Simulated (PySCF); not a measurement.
# CHN: excited-state relaxation, vibronic structure

Aim: compute the excited-state relaxation, vibronic structure of CHN (`C#N`).

Computed with PySCF 2.14.0 and routines of our own; the level stands in each step. Atoms count from 0.

**What is known from experiment.**

In solid argon at 5 K, infrared absorption places the bend of HCN at 720.9 ± 0.2 cm⁻¹, the C–N stretch of the isolated molecule at 2093.1 cm⁻¹ and the C–H stretch at 3305.5 ± 0.2 cm⁻¹ [3]. Gaseous HCN formed by 193 nm photolysis of methyl cyanoformate emits near 700 cm⁻¹ (bend), 1410 cm⁻¹ (bend overtone) and 3310 cm⁻¹ (C–H stretch), bands that emerge only after spectral reconstruction [1]. The two C–H positions agree within the 12 cm⁻¹ resolution of the emission spectra. The difference in the bend is no measure of the matrix shift, as the emission band lies at the edge of the detected range and the gas-phase fundamental is roughly 710 cm⁻¹. A harmonic calculation should place the C–H stretch roughly 130 cm⁻¹ above the observed fundamental. In circumstellar gas around V4334 Sgr, low-resolution absorption features at 14.03 and 14.14 µm are assigned to the 2ν₂–ν₂ hot band of H¹²CN and the Q branch of H¹³CN [2].

For HCN in a large excess of solid NH₃, isothermal infrared kinetics between 60 and 105 K give an Arrhenius activation energy of 2.7 ± 0.4 kJ/mol for the formation of NH₄⁺CN⁻, with a prefactor of only 0.016 s⁻¹ [4]. So small a prefactor suggests an effective energy for the ice, not the barrier of an elementary gas-phase step.

Sources

[1] "Predissociation of methyl cyanoformate: The HCN and HNC channels" (2016, arXiv:1606.06230)
[2] "The infrared view of dust and molecules around V4334 Sgr (Sakurai's Object): a 20-year retrospective" (2020, arXiv:2002.00907)
[3] "Cyanides, Isocyanides, and Hydrides of Zn, Cd and Hg from Metal Atom and HCN Reactions: Matrix Infrared Spectra and Electronic Structure Calculations" (2021, doi:10.1002/cphc.202100011)
[4] "The thermal reactivity of HCN and NH3 in interstellar ice analogues" (2012, arXiv:1210.7066)

This is context; the session makes no direct comparison.

## Step 1: The system as given

3 atoms, charge 0, multiplicity 1; geometry from: GFN2-xTB.

## Step 2: Relaxing the molecule at PBE0/def2-TZVP

The job: settings as JSON, then the geometry in Å.

```
{"job": {"xc": "PBE0", "basis": "def2-TZVP", "grid": 1, "kind": "geom"}, "charge": 0, "multiplicity": 1}
C     -0.022598    -0.001552    -0.003894
N      1.114763     0.020146    -0.010855
H     -1.080684    -0.021132     0.002196
```

The run is started by

```bash
$ OMP_NUM_THREADS=1 python excited_run.py task.json out
```

One launch serves the whole session: the jobs run in the order shown.

The program printed:

```text
step   0  E = -93.34517552  max force = 0.020227
step   1  E = -93.34540398  max force = 0.001602
step   2  E = -93.34540463  max force = 0.000078
optimisation converged
```

It took 2.9 s on 1 thread of Arm Neoverse N1, shared host; peak memory 0.27 GiB.

The steps of the relaxation:

```csv
step,energy from step 0 (eV),largest force component (eV/Å)
0,0.0000,1.0401
1,-0.0062,0.0824
2,-0.0062,0.0040
```

Close pairs (by a distance rule), those that changed most:

| bond | before (Å) | after (Å) | change (Å) |
| --- | --- | --- | --- |
| C0–H2 | 1.058 | 1.069 | +0.010 |
| C0–N1 | 1.138 | 1.146 | +0.008 |

The end geometry stands in the next job.

| at the end point | value |
| --- | --- |
| point group (found at 0.08 Å tolerance) | C∞v |
| rotational constants (GHz, main isotopes) | 44.974, 44.974 |
| dipole moment (D) | 3.03 |

## Step 3: Excited-state relaxation: TDA PBE0/def2-TZVP

The job: settings as JSON, then the geometry in Å.

```
{"job": {"kind": "xopt", "state": "S1", "method": "TDA", "freq": true, "xc": "PBE0", "basis": "def2-TZVP", "grid": 1}, "charge": 0, "multiplicity": 1}
C     -0.025087    -0.001912    -0.004408
N      1.120259     0.020261    -0.011482
H     -1.093462    -0.022487     0.002140
```

With the program's defaults for keys left out, this is: TDA PBE0/def2-TZVP excited-state geometry optimisation, gas phase.

The program printed:

```text
final grid: 12776 points
cycle   1  E = -93.3112767453  dE =  1.317e-01  |g| = 3.611e-01  |ddm| = 1.414e+00
cycle   2  E = -93.1882180293  dE =  1.231e-01  |g| = 8.301e-01  |ddm| = 6.370e-01
cycle   3  E = -93.3449326357  dE = -1.567e-01  |g| = 4.348e-02  |ddm| = 4.338e-01
cycle   4  E = -93.3453353339  dE = -4.027e-04  |g| = 1.749e-02  |ddm| = 4.247e-02
cycle   5  E = -93.3454043861  dE = -6.905e-05  |g| = 8.534e-04  |ddm| = 1.087e-02
cycle   6  E = -93.3454046185  dE = -2.324e-07  |g| = 2.106e-04  |ddm| = 9.086e-04
cycle   7  E = -93.3454046289  dE = -1.032e-08  |g| = 1.801e-05  |ddm| = 1.664e-04
cycle   8  E = -93.3454046289  dE = -6.582e-11  |g| = 1.062e-06  |ddm| = 1.154e-05
converged SCF energy = -93.3454046289

vertical S1 at the ground-state geometry: 7.9771 eV
step    E(state)/Eh    max force   excitation/eV  root
  0     -93.05923697   0.265941     7.7757      1
  1     -93.08884737   0.045796     6.2558      1
  2     -93.09050409   0.018353     5.9943      1
  3     -93.09849183   0.061446     4.9359      1
  4     -93.11253316   0.024928     4.8405      1
  5     -93.09275296   0.044097     3.8847      1
  6     -93.11503784   0.018148     4.1517      1
  7     -93.11277524   0.076425     5.2010      1
  8     -93.11672830   0.013924     4.5276      1
  9     -93.11726992   0.002983     4.4589      1
 10     -93.11730365   0.000394     4.5116      1
 11     -93.11730410   0.000073     4.5147      1
optimisation converged
vertical emission 4.5147 eV, adiabatic 6.2069 eV, Stokes shift 3.4624 eV, reorganisation 1.7701 (excited) and 1.6923 eV (ground)
zero-point change -0.1233 eV, 0-0 energy 6.0836 eV
frequencies of the excited state (cm-1): 981 1571 2691
```

Run time: 56 s. Hardware: 1 thread of Arm Neoverse N1, shared host; peak memory 0.3 GiB.

In short:

```csv
quantity,value
"vertical absorption, S1",7.98 eV
"adiabatic energy, S1",6.21 eV
"vertical emission, S1",4.51 eV
"Stokes shift, S1",3.46 eV
"geometry moved (RMSD), S1",0.462 Å
```

Bonds of the start that changed most:

```
 bond  start (Å)  end (Å)
C0–N1      1.146    1.293
C0–H2      1.069    1.124
```

## Step 4: Excited-state relaxation: UKS PBE0/def2-TZVP

The job: settings as JSON, then the geometry in Å.

```
{"job": {"kind": "xopt", "state": "T1", "method": "UKS", "freq": true, "xc": "PBE0", "basis": "def2-TZVP", "grid": 1}, "charge": 0, "multiplicity": 1}
C     -0.025087    -0.001912    -0.004408
N      1.120259     0.020261    -0.011482
H     -1.093462    -0.022487     0.002140
```

With the program's defaults for keys left out, this is: UKS PBE0/def2-TZVP excited-state geometry optimisation, gas phase.

The program printed:

```text
final grid: 12776 points
cycle   1  E = -93.3112767453  dE =  1.317e-01  |g| = 3.611e-01  |ddm| = 1.414e+00
cycle   2  E = -93.1882180293  dE =  1.231e-01  |g| = 8.301e-01  |ddm| = 6.370e-01
cycle   3  E = -93.3449326357  dE = -1.567e-01  |g| = 4.348e-02  |ddm| = 4.338e-01
cycle   4  E = -93.3453353339  dE = -4.027e-04  |g| = 1.749e-02  |ddm| = 4.247e-02
cycle   5  E = -93.3454043861  dE = -6.905e-05  |g| = 8.534e-04  |ddm| = 1.087e-02
cycle   6  E = -93.3454046185  dE = -2.324e-07  |g| = 2.106e-04  |ddm| = 9.086e-04
cycle   7  E = -93.3454046289  dE = -1.032e-08  |g| = 1.801e-05  |ddm| = 1.664e-04
cycle   8  E = -93.3454046289  dE = -6.582e-11  |g| = 1.062e-06  |ddm| = 1.154e-05
converged SCF energy = -93.3454046289

vertical T1 at the ground-state geometry: 6.5922 eV
step    E(state)/Eh    max force   <S^2>
  0     -93.11041692   0.275438    2.0072
  1     -93.14347146   0.042021    2.0072
  2     -93.15184435   0.046598    2.0058
  3     -93.16794124   0.036710    2.0043
  4     -93.16594749   0.042676    2.0044
  5     -93.17740784   0.008147    2.0041
  6     -93.17746962   0.004012    2.0041
  7     -93.17748509   0.000299    2.0041
  8     -93.17748553   0.000138    2.0041
optimisation converged
vertical emission 3.0208 eV, adiabatic 4.5693 eV, Stokes shift 3.5714 eV, reorganisation 2.0229 (excited) and 1.5485 eV (ground)
zero-point change -0.1022 eV, 0-0 energy 4.4671 eV
frequencies of the excited state (cm-1): 1022 1676 2887
```

It took 35 s on 1 thread of Arm Neoverse N1, shared host; peak memory 0.3 GiB.

Key values:

```csv
quantity,value
"vertical gap at the ground-state geometry, T1",6.59 eV
"adiabatic energy, T1",4.57 eV
"vertical gap at the relaxed geometry, T1",3.02 eV
"difference of the two gaps, T1",3.57 eV
"geometry moved (RMSD), T1",0.471 Å
```

Bonds of the start that changed most:

| bond | start (Å) | end (Å) |
| --- | --- | --- |
| C0–N1 | 1.146 | 1.276 |
| C0–H2 | 1.069 | 1.109 |

## Step 5: Excited-state relaxation: TDA PBE0/def2-TZVP

The job: settings as JSON, then the geometry in Å.

```
{"job": {"kind": "xopt", "state": "T1", "method": "TDA", "xc": "PBE0", "basis": "def2-TZVP", "grid": 1}, "charge": 0, "multiplicity": 1}
C     -0.025087    -0.001912    -0.004408
N      1.120259     0.020261    -0.011482
H     -1.093462    -0.022487     0.002140
```

Level: TDA PBE0/def2-TZVP excited-state geometry optimisation, gas phase.

The program printed:

```text
final grid: 12776 points
cycle   1  E = -93.3112767453  dE =  1.317e-01  |g| = 3.611e-01  |ddm| = 1.414e+00
cycle   2  E = -93.1882180293  dE =  1.231e-01  |g| = 8.301e-01  |ddm| = 6.370e-01
cycle   3  E = -93.3449326357  dE = -1.567e-01  |g| = 4.348e-02  |ddm| = 4.338e-01
cycle   4  E = -93.3453353339  dE = -4.027e-04  |g| = 1.749e-02  |ddm| = 4.247e-02
cycle   5  E = -93.3454043861  dE = -6.905e-05  |g| = 8.534e-04  |ddm| = 1.087e-02
cycle   6  E = -93.3454046185  dE = -2.324e-07  |g| = 2.106e-04  |ddm| = 9.086e-04
cycle   7  E = -93.3454046289  dE = -1.032e-08  |g| = 1.801e-05  |ddm| = 1.664e-04
cycle   8  E = -93.3454046289  dE = -6.582e-11  |g| = 1.062e-06  |ddm| = 1.154e-05
converged SCF energy = -93.3454046289

vertical T1 at the ground-state geometry: 6.3240 eV
step    E(state)/Eh    max force   excitation/eV  root
  0     -93.12016763   0.273638     6.1177      1
  1     -93.15027117   0.051507     4.6076      1
  2     -93.15204896   0.020534     4.3245      1
  3     -93.15395737   0.014623     3.9451      1
  4     -93.14412136   0.124803     1.4728      1
  5     -93.16029878   0.093369     2.5277      1
  6     -93.16186571   0.084798     2.6773      1
  7     -93.16950384   0.022518     3.4619      1
  8     -93.17404874   0.017956     3.3732      1
  9     -93.17535001   0.013022     2.9700      1
 10     -93.17636889   0.001458     3.1116      1
 11     -93.17640065   0.000328     3.0959      1
 12     -93.17640128   0.000105     3.0924      1
optimisation converged
vertical emission 3.0924 eV, adiabatic 4.5988 eV, Stokes shift 3.2316 eV, reorganisation 1.7252 (excited) and 1.5064 eV (ground)
```

It took 22 s on 1 thread of Arm Neoverse N1, shared host; peak memory 0.3 GiB.

From this job:

| quantity | value |
| --- | --- |
| vertical gap at the ground-state geometry, T1 | 6.32 eV |
| adiabatic energy, T1 | 4.60 eV |
| vertical gap at the relaxed geometry, T1 | 3.09 eV |
| difference of the two gaps, T1 | 3.23 eV |
| geometry moved (RMSD), T1 | 0.460 Å |

Bonds of the start that changed most:

```csv
bond,start (Å),end (Å)
C0–N1,1.146,1.275
C0–H2,1.069,1.109
```

## Step 6: Vibronic structure: TDA PBE0/def2-TZVP

The job: settings as JSON, then the geometry in Å.

```
{"job": {"kind": "vib", "tda": true, "freq": true, "xc": "PBE0", "basis": "def2-TZVP", "grid": 1}, "charge": 0, "multiplicity": 1}
C     -0.025087    -0.001912    -0.004408
N      1.120259     0.020261    -0.011482
H     -1.093462    -0.022487     0.002140
```

With the program's defaults for keys left out, this is: TDA PBE0/def2-TZVP vertical-gradient vibronic structure (displaced harmonic oscillators, Condon), gas phase.

The program printed:

```text
final grid: 12776 points
cycle   1  E = -93.3112767453  dE =  1.317e-01  |g| = 3.611e-01  |ddm| = 1.414e+00
cycle   2  E = -93.1882180293  dE =  1.231e-01  |g| = 8.301e-01  |ddm| = 6.370e-01
cycle   3  E = -93.3449326357  dE = -1.567e-01  |g| = 4.348e-02  |ddm| = 4.338e-01
cycle   4  E = -93.3453353339  dE = -4.027e-04  |g| = 1.749e-02  |ddm| = 4.247e-02
cycle   5  E = -93.3454043861  dE = -6.905e-05  |g| = 8.534e-04  |ddm| = 1.087e-02
cycle   6  E = -93.3454046185  dE = -2.324e-07  |g| = 2.106e-04  |ddm| = 9.086e-04
cycle   7  E = -93.3454046289  dE = -1.032e-08  |g| = 1.801e-05  |ddm| = 1.664e-04
cycle   8  E = -93.3454046289  dE = -6.582e-11  |g| = 1.062e-06  |ddm| = 1.154e-05
converged SCF energy = -93.3454046289

Singlet excitations (eV, f): 7.977 (0.0000)  8.343 (0.0000)  8.343 (0.0000)  9.460 (0.0252)  9.460 (0.0252)  10.401 (0.0089)

State S1  7.9771 eV  f = 0.00000  H->L 0.50, H-1->L+1 0.50
  relaxed dipole 2.236 D, largest gradient of the excitation energy 0.3049 Eh/bohr
  mode    cm-1        S   lambda/meV  Raman
    3   2223.5    3.1547     869.7   1.000
    4   3459.1    0.1606      68.9   0.123
  reorganisation energy 0.9386 eV, total S 3.315, 0-0 7.0385 eV
  absorption maximum 7.866 eV, width 1.113 eV

State S4  9.4601 eV  f = 0.02525  H-2->L 0.98
  relaxed dipole 0.814 D, largest gradient of the excitation energy 0.1425 Eh/bohr
  mode    cm-1        S   lambda/meV  Raman
    3   2223.5    0.7161     197.4   1.000
    4   3459.1    0.0292      12.5   0.099
  reorganisation energy 0.2099 eV, total S 0.745, 0-0 9.2502 eV
  absorption maximum 9.250 eV, width 0.308 eV

State S5  9.4602 eV  f = 0.02525  H-2->L+1 0.98
  relaxed dipole 0.814 D, largest gradient of the excitation energy 0.1425 Eh/bohr
  mode    cm-1        S   lambda/meV  Raman
    3   2223.5    0.7161     197.4   1.000
    4   3459.1    0.0292      12.5   0.099
  reorganisation energy 0.2099 eV, total S 0.745, 0-0 9.2502 eV
  absorption maximum 9.250 eV, width 0.308 eV

State T1  6.3240 eV  f = 0.00000  H-1->L 0.48, H->L+1 0.48
  relaxed dipole 2.309 D, largest gradient of the excitation energy 0.3134 Eh/bohr
  mode    cm-1        S   lambda/meV  Raman
    3   2223.5    3.3238     916.3   1.000
    4   3459.1    0.1713      73.5   0.125
  reorganisation energy 0.9897 eV, total S 3.495, 0-0 5.3343 eV
  absorption maximum 6.161 eV, width 0.852 eV
```

Wall time 2.7 s (1 thread of Arm Neoverse N1, shared host); peak memory 0.3 GiB.

## Step 7: Outcome

```
                                                                                          quantity                     value
                                                                                       point group                       C∞v
                                                              rotational constants (main isotopes)          44.97, 44.97 GHz
                                              vertical absorption, S1 (step 3, TDA PBE0/def2-TZVP)                   7.98 eV
                                                 adiabatic energy, S1 (step 3, TDA PBE0/def2-TZVP)                   6.21 eV
                                                vertical emission, S1 (step 3, TDA PBE0/def2-TZVP)                   4.51 eV
                                                     Stokes shift, S1 (step 3, TDA PBE0/def2-TZVP)                   3.46 eV
                        vertical gap at the ground-state geometry, T1 (step 4, UKS PBE0/def2-TZVP)                   6.59 eV
                                                 adiabatic energy, T1 (step 4, UKS PBE0/def2-TZVP)                   4.57 eV
                             vertical gap at the relaxed geometry, T1 (step 4, UKS PBE0/def2-TZVP)                   3.02 eV
                                       difference of the two gaps, T1 (step 4, UKS PBE0/def2-TZVP)                   3.57 eV
                        vertical gap at the ground-state geometry, T1 (step 5, TDA PBE0/def2-TZVP)                   6.32 eV
                                                 adiabatic energy, T1 (step 5, TDA PBE0/def2-TZVP)                   4.60 eV
                             vertical gap at the relaxed geometry, T1 (step 5, TDA PBE0/def2-TZVP)                   3.09 eV
                                       difference of the two gaps, T1 (step 5, TDA PBE0/def2-TZVP)                   3.23 eV
S1: vertical, reorganisation, 0-0, total S (step 6, TDA PBE0/def2-TZVP, modes from PBE0/def2-TZVP)  7.98, 0.94, 7.04 eV; 3.3
S4: vertical, reorganisation, 0-0, total S (step 6, TDA PBE0/def2-TZVP, modes from PBE0/def2-TZVP)  9.46, 0.21, 9.25 eV; 0.7
S5: vertical, reorganisation, 0-0, total S (step 6, TDA PBE0/def2-TZVP, modes from PBE0/def2-TZVP)  9.46, 0.21, 9.25 eV; 0.7
```

In words: The optimisation took 2 steps and gained 0.006 eV; among the close pairs (by a distance rule), C0–H2 changed most, from 1.058 to 1.069 Å. In steps 3, 4, 5 the harmonic model is doubtful. In step 3 (excited-state relaxation), among the bonds C0–N1 changes most, from 1.146 to 1.293 Å. The atoms move far more than that, so angles or torsions carry the main change. In step 4 (excited-state relaxation), among the bonds C0–N1 changes most, from 1.146 to 1.276 Å. Where no frequencies were run, the relaxed excited state may be a saddle. In step 5 (excited-state relaxation), among the bonds C0–N1 changes most, from 1.146 to 1.275 Å. Some states lie very close; unless symmetry makes them partners, their order is unsure. The vibronic model keeps the ground-state modes and shifts them along the gradient alone, so it can miss much of the relaxation that a full optimisation finds. ΔSCF (UKS) and response values aren't on one footing and may follow different states, so their differences aren't method errors alone, and singlets and triplets from the two don't rank.
